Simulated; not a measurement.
# Bulk modulus B0 of some elemental solids other than molecular ones

Method: r²SCAN+SOC (PAW). References are measured values corrected to a static lattice.

Values in GPa.

```tsv
solid	reference	r²SCAN+SOC	error (%)
hcp Re	369	384	+4.1
fcc Pt	289	268	-7.3
hcp Hf	110	110	0.0
body-centred tetragonal In	44.7†	42.4	-5.1
bcc Ba	9.34 (9.34–10.6)	8.41	-10.0
fcc Au	182	161	-11.5
bcc W	312 (300–328)	319	+2.2
bcc Ta	198	200	+1.0
fcc Ir	365	371	+1.6
fcc Pb	47	41.6	-11.5
hcp Tl	37.4	32.6	-12.8
bcc Cs	2.11 (2.11–2.35)	1.85	-12.3
grey tin (α-Sn)	42.8	42.4	-0.9
hcp Os	425	423	-0.5
```

Over these 14 solids the mean error is -4.5 %, the mean absolute error 5.8 % (median 4.6 %), and the worst case hcp Tl at -12.8 %; the value is below the reference in 9 of 14 cases.

All these references are brought to a static lattice.

† marks references with one source in our tables, § those from which another value on file, of any temperature, differs by over 15 %.

Brackets give the range of our sources, which can hold other temperatures.

Differences are worked out from the printed values.

Each level is taken at its own relaxed cell. The program's density-functional and Hartree–Fock values are scalar-relativistic unless marked +SOC, with PAW data made under PBE.

Not in this set, of the elemental solids other than molecular ones with a reference value in our tables and a result at some level: 25 for no value at r²SCAN+SOC (not run, a failed fit, an unstable or unbound cell, or a value held back for tests); 6 for sources at odds; 4 for a reference at room or unstated temperature. These can be a level's worst cases. Layered and molecular crystals are counted apart. The metals Ce to Yb are counted apart.

References as tabulated in Levämäki et al. (2014), arXiv:1402.3671; doi:10.1021/acs.jctc.3c00612; Lejaeghere et al. (2013), arXiv:1204.2733; Mejia-Rodriguez and Trickey (2018), arXiv:1807.09216.

The program is a quantum-chemistry and plane-wave code.
